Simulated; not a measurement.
# C2H4O: a spread of methods and bases

How do the results and run time of C2H4O respond when the settings are drawn wide?

Program: an electronic-structure code, Gaussian basis. Level of theory: the settings change from run to run. These are calculated values, not measurements.

**What is known from experiment.**

Oxirane is a three-membered ring of two CH$_2$ groups bridged by oxygen, with $C_{2v}$ symmetry; its $b$ axis is the twofold axis through the oxygen atom, its $a$ axis runs along the C–C direction, and its $c$ axis is normal to the ring [3]. The ground-state rotational constants of the main isotopologue, from millimetre and submillimetre spectra of the room-temperature gas, are $A = 25483.86273(9)$, $B = 22120.87303(7)$ and $C = 14097.82581(8)$ MHz in the A reduction, representation I$^r$ [1]. Figures in parentheses are one standard deviation in the last digits, here and below.

The same reduction and representation serve for two rarer species observed in natural abundance. With one $^{13}$C the constants are $A = 25291.99778(17)$, $B = 21597.97459(13)$ and $C = 13825.77925(14)$ MHz; with $^{18}$O they are $A = 23992.43450(20)$, $B = 22121.17197(14)$ and $C = 13628.24006(9)$ MHz [1]. Because oxygen lies on the $b$ axis, its substitution lowers $A$ and $C$ but leaves $B$ within 0.3 MHz of the main species.

Deuterated samples were synthesized, and their constants are given in the S reduction, representation III$^l$. For c-C$_2$H$_3$DO they are $A = 24252.67022(4)$, $B = 19905.49384(4)$ and $C = 13327.59208(5)$ MHz [2]. For c-CD$_2$CH$_2$O, with both deuterium atoms on one carbon, they are $A = 23062.78667(4)$, $B = 18013.45132(3)$ and $C = 12727.73591(3)$ MHz [3]. For the main species, changing the reduction or representation moves the constants by up to a few hundredths of a megahertz [1], far more than the fit uncertainties, so the convention has to be matched before the last digits are compared.

All these constants include zero-point vibration, which typically places them below the values for the static equilibrium structure by something of the order of 1%.

The dipole moment of the main isotopologue lies along $b$ and is 1.90 D [1][2][3]. All three papers take it from one earlier measurement, raised by 0.02 D to follow a newer reference value for the dipole of OCS.

Sources

[1] "Rotational spectroscopy of isotopic oxirane, $c$-C$_2$H$_4$O" (2022, arXiv:2201.09266)
[2] "Rotational spectroscopy of mono-deuterated oxirane ($c$-C$_2$H$_3$DO) and its detection towards IRAS 16293$-$2422 B" (2022, arXiv:2209.01414)
[3] "Rotational spectroscopy of oxirane-\textit{2,2}-$d_2$, $c$-CD$_2$CH$_2$O, and its tentative detection toward IRAS 16293$-$2422~B" (2023, arXiv:2304.12045)

The runs below aren't set against these values.

## (1) The molecule

The structure was relaxed beforehand with PBE0-D4 in a triple-zeta def2 set.

SMILES `C1CO1`, 7 atoms, charge 0, spin multiplicity 1.

Atoms are counted from 1 here; the program's logs count them from 0.

Bond lengths: C1–C2 1.458 Å, C1–O3 1.416 Å, C1–H4 1.087 Å, C1–H5 1.087 Å, C2–O3 1.416 Å, C2–H6 1.087 Å, C2–H7 1.087 Å. Angles: C2–C1–O3 59.0°, C2–C1–H4 119.5°, C2–C1–H5 119.5°, O3–C1–H4 115.3°, O3–C1–H5 115.3°, H4–C1–H5 115.6°, C1–C2–O3 59.0°, C1–C2–H6 119.5°, C1–C2–H7 119.5°, O3–C2–H6 115.3°, O3–C2–H7 115.3°, H6–C2–H7 115.6°, C1–O3–C2 62.0°.

## (2) revPBE0/aug-pcseg-2

Options: finite nuclei, D4 dispersion.

File in.yaml:

```yaml
crystal:
  periodic: [false, false, false]
  atoms:
    - {symbol: C, position_ang: [-0.604467, -0.272868, -0.303651]}
    - {symbol: C, position_ang: [0.649989, 0.164160, 0.296999]}
    - {symbol: O, position_ang: [-0.339898, 1.100618, -0.086262]}
    - {symbol: H, position_ang: [-0.619199, -0.584722, -1.344909]}
    - {symbol: H, position_ang: [-1.378408, -0.703097, 0.326907]}
    - {symbol: H, position_ang: [0.796959, 0.054753, 1.368504]}
    - {symbol: H, position_ang: [1.556223, 0.173155, -0.303287]}
basis:
  gaussian: {orbitals: aug-pcseg-2, nuclear_model: gaussian}
hamiltonian: {xc: {name: revPBE0}, dispersion: d4}
```

Started as:

```bash
$ dft run in.yaml --threads 2 --pin off --events-out ev --progress --plain --max-ram 32768MiB --backend cpu
```

Log:

```text
Functional definition: revPBE0
  name "revPBE0"
  cite "Zhang & Yang, Phys. Rev. Lett. 80, 890 (1998) doi:10.1103/PhysRevLett.80.890"
  cite "Adamo & Barone, J. Chem. Phys. 110, 6158 (1999) doi:10.1063/1.478522"
  cite "Perdew, Burke & Ernzerhof, Phys. Rev. Lett. 77, 3865 (1996) doi:10.1103/PhysRevLett.77.3865"
  parameter a = 0.25
  parameter kappa = 1.245
  parameter beta = 0.06672455060314922
  exchange = (1 - a)*pbe_x(kappa = kappa, mu = beta*pi^2/3) + a*exact_x
  correlation = pbe_c(beta = beta)
847 factors; their error is unknown
mean field evaluation 1: about -4180.2683 eV, gradient 4.4e1 eV
mean field evaluation 2: about -4178.6670 eV, gradient 5.3e1 eV
mean field evaluation 4: about -4184.5988 eV, gradient 3.2e0 eV
mean field evaluation 8: about -4184.6084 eV, gradient 3.8e-2 eV
mean field -4184.60840644 eV, -153.7815225072 hartree, gradient 2.4e-5 eV, S^2 0.000000; 0 other end points of the search recorded, 0 dependent functions left out
reference -4184.60845617 eV, -153.7815243347 hartree; 12, 12 occupied and 218, 218 virtual orbitals, 847 factors
Total energy: -4184.79380133 eV, -153.7883356439 hartree
```

It took 4.1 s on 2 threads, shared host; peak memory 0.45 GiB.

## (3) r2SCAN50/cc-pVDZ

Options: atoms shaken by 0.15 Å, finite nuclei, D3(BJ) with three-body dispersion.

File in.yaml:

```yaml
crystal:
  periodic: [false, false, false]
  atoms:
    - {symbol: C, position_ang: [-0.403797, -0.350392, -0.240111]}
    - {symbol: C, position_ang: [0.168950, 0.056834, 0.517741]}
    - {symbol: O, position_ang: [-0.429318, 1.034840, -0.268527]}
    - {symbol: H, position_ang: [-0.558079, -0.571682, -1.249020]}
    - {symbol: H, position_ang: [-1.536568, -0.710764, 0.181380]}
    - {symbol: H, position_ang: [0.896115, 0.113585, 1.452530]}
    - {symbol: H, position_ang: [1.388638, 0.397343, -0.274370]}
basis:
  gaussian: {orbitals: cc-pVDZ, nuclear_model: gaussian}
hamiltonian: {xc: {name: r2SCAN50}, dispersion: d3bjatm}
output: {forces: true}
```

Launched as before.

Log:

```text
Functional definition: r2SCAN50
  name "r2SCAN50"
  cite "Bursch, Neugebauer, Ehlert & Grimme, J. Chem. Phys. 156, 134105 (2022) doi:10.1063/5.0086040"
  cite "Furness, Kaplan, Ning, Perdew & Sun, J. Phys. Chem. Lett. 11, 8208 (2020) doi:10.1021/acs.jpclett.0c02405"
  cite "Furness, Kaplan, Ning, Perdew & Sun, J. Phys. Chem. Lett. 11, 9248 (2020) doi:10.1021/acs.jpclett.0c03077"
  parent r2scan
  parameter a = 0.5
  parameter k0 = 0.174
  parameter k1 = 0.065
  parameter a1 = 4.9479
  exchange = (1 - a)*r2scan_x(k0 = k0, k1 = k1, a1 = a1) + a*exact_x
  correlation = r2scan_c
561 factors; integrals over basis functions are off by at most 1.1e-3 eV
mean field evaluation 1: about -4166.3893 eV, gradient 3.6e1 eV
mean field evaluation 2: about -4167.0982 eV, gradient 3.3e1 eV
mean field evaluation 4: about -4169.5472 eV, gradient 1.0e0 eV
mean field evaluation 8: about -4169.5524 eV, gradient 2.9e-2 eV
mean field evaluation 16: about -4169.5525 eV, gradient 1.9e-5 eV
mean field -4169.55245108 eV, -153.2282263531 hartree, gradient 1.9e-5 eV, S^2 0.000000; 0 other end points of the search recorded, 0 dependent functions left out
the calculation of the forces begins
reference -4169.55245521 eV, -153.2282265048 hartree; 12, 12 occupied and 50, 50 virtual orbitals, 561 factors
Total energy: -4169.58030263 eV, -153.2292498785 hartree
Atom 0 at    -0.403797    -0.350392    -0.240111 Å, force   -34.680009   -20.842052   -34.241251 eV/Å
Atom 1 at     0.168950     0.056834     0.517741 Å, force    38.166058    21.255939    33.720391 eV/Å
Atom 2 at    -0.429318     1.034840    -0.268527 Å, force    -2.487773     3.147169     1.874377 eV/Å
Atom 3 at    -0.558079    -0.571682    -1.249020 Å, force     1.498228    -2.226163    -1.407674 eV/Å
Atom 4 at    -1.536568    -0.710764     0.181380 Å, force     1.963245     0.520812    -0.777772 eV/Å
Atom 5 at     0.896115     0.113585     1.452530 Å, force    -3.358276    -0.312742    -1.643362 eV/Å
Atom 6 at     1.388638     0.397343    -0.274370 Å, force    -1.101473    -1.542963     2.475293 eV/Å
Dipole moment:     0.064629    -0.402028     0.154158 e Å
```

Wall time 1.6 s (2 threads, shared host).

Largest force 55.186 eV/Å, dipole 2.09 D.

## (4) B2GP-PLYP/ANO-RCC-VTZP

Options: multiplicity 3, high accuracy.

File in.yaml:

```yaml
crystal:
  periodic: [false, false, false]
  atoms:
    - {symbol: C, position_ang: [-0.604467, -0.272868, -0.303651]}
    - {symbol: C, position_ang: [0.649989, 0.164160, 0.296999]}
    - {symbol: O, position_ang: [-0.339898, 1.100618, -0.086262]}
    - {symbol: H, position_ang: [-0.619199, -0.584722, -1.344909]}
    - {symbol: H, position_ang: [-1.378408, -0.703097, 0.326907]}
    - {symbol: H, position_ang: [0.796959, 0.054753, 1.368504]}
    - {symbol: H, position_ang: [1.556223, 0.173155, -0.303287]}
basis:
  gaussian: {orbitals: ANO-RCC-VTZP}
magnetization: {spin_polarized: true, initial_magnetization: 2}
hamiltonian: {xc: {name: B2GP-PLYP}}
accuracy: high
```

Launched as before.

Log:

```text
Functional definition: B2GP-PLYP
  name "B2GP-PLYP"
  cite "Karton, Tarnopolsky, Lamère, Schatz & Martin, J. Phys. Chem. A 112, 12868 (2008) doi:10.1021/jp801805p"
  cite "Becke, Phys. Rev. A 38, 3098 (1988) doi:10.1103/PhysRevA.38.3098"
  cite "Lee, Yang & Parr, Phys. Rev. B 37, 785 (1988) doi:10.1103/PhysRevB.37.785"
  parameter a = 0.65
  parameter c = 0.36
  exchange = (1 - a)*b88_x + a*exact_x
  correlation = (1 - c)*lyp_c + c*(mp2_os + mp2_ss)
2809 factors; integrals over basis functions are off by at most 3.0e-9 eV
mean field evaluation 1: about -4168.2725 eV, gradient 2.0e1 eV
mean field evaluation 2: about -4168.3601 eV, gradient 2.0e1 eV
mean field evaluation 4: about -4170.8089 eV, gradient 2.4e0 eV
mean field evaluation 8: about -4171.0786 eV, gradient 9.6e-1 eV
mean field evaluation 16: about -4171.3484 eV, gradient 1.2e-2 eV
mean field evaluation 32: about -4171.2794 eV, gradient 1.3e0 eV
mean field -4171.34845332 eV, -153.2942282178 hartree, gradient 6.7e-8 eV, S^2 2.008382; 6 other end points of the search recorded, 0 dependent functions left out
3 core orbitals not correlated: weight in the atoms' cores, before any rotation towards them, 1.000 or more for the frozen orbitals, at most 0.000 for the correlated occupied ones
reference -4171.34847044 eV, -153.2942288469 hartree; 10, 8 occupied and 133, 135 virtual orbitals, 2809 factors
second order -16.60827893 eV of doubles, -0.00000000 eV of singles
Total energy: -4177.32745085 eV, -153.5139523245 hartree
Relativity: scalar
```

Wall time 56 s (2 threads, shared host); peak memory 0.71 GiB.

⟨S²⟩ 2.008.

## (5) PBEsol/def2-SVPD

Set apart from the defaults: multiplicity 3, D4 dispersion, the search for lower states set to off.

Changes to in.yaml since step 4:

```diff
@@ -11,5 +11,5 @@
 basis:
-  gaussian: {orbitals: ANO-RCC-VTZP}
+  gaussian: {orbitals: def2-SVPD}
 magnetization: {spin_polarized: true, initial_magnetization: 2}
-hamiltonian: {xc: {name: B2GP-PLYP}}
-accuracy: high
+hamiltonian: {xc: {name: PBEsol}, dispersion: d4}
+scf: {lower_state_search: off}
```

Same command.

Log:

```text
Functional definition: PBEsol
  name "PBEsol"
  cite "Perdew et al., Phys. Rev. Lett. 100, 136406 (2008) doi:10.1103/PhysRevLett.100.136406"
  cite "Perdew, Burke & Ernzerhof, Phys. Rev. Lett. 77, 3865 (1996) doi:10.1103/PhysRevLett.77.3865"
  parent pbesol
  exchange = pbesol_x
  correlation = pbesol_c
these checks for a lower state are left out or cut short: stability, starts, cluster_reference, orbital_swaps, neighbouring_geometries, increment
779 factors; their error is unknown
mean field evaluation 1: about -4146.7313 eV, gradient 3.6e1 eV
mean field evaluation 2: about -4126.7718 eV, gradient 7.0e1 eV
mean field evaluation 4: about -4152.8392 eV, gradient 1.4e1 eV
mean field evaluation 8: about -4153.6855 eV, gradient 2.3e-1 eV
mean field evaluation 16: about -4153.6329 eV, gradient 5.4e-3 eV
mean field -4153.63285413 eV, -152.6431919559 hartree, gradient 7.7e-6 eV, S^2 2.002303; 0 other end points of the search recorded, 0 dependent functions left out
reference -4153.63289796 eV, -152.6431935665 hartree; 13, 11 occupied and 82, 84 virtual orbitals, 779 factors
Total energy: -4153.65455857 eV, -152.6439895792 hartree
Checks for a lower state left out: stability, starts, cluster_reference, orbital_swaps, neighbouring_geometries, increment
```

Run time: 1.5 s. Hardware: 2 threads, shared host.

⟨S²⟩ 2.002.

[end of part 1 of 2]
